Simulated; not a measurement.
### Question
C (graphite, P6_3/mmc) is relaxed with DFT-r²SCAN+D4 with PAW potentials. What lattice parameters of the conventional cell result?

### Answer
a = 2.453 Å, c = 6.769 Å.

### Question
Is it a metal or does it have a gap at this level?

### Answer
No gap at this level.

Measured, for comparison: c (Å) 6.670 [0 K or low temperature; as given in Kristian Berland, Øyvind Borck, Per Hyldgaard, Computer Physics Communications (2010), arXiv:1007.3305] against 6.769. The calculation is for a static lattice.

The r²SCAN+D4 relaxation kept the symmetry of its start.

Potentials: the later of the program's two PAW sets.
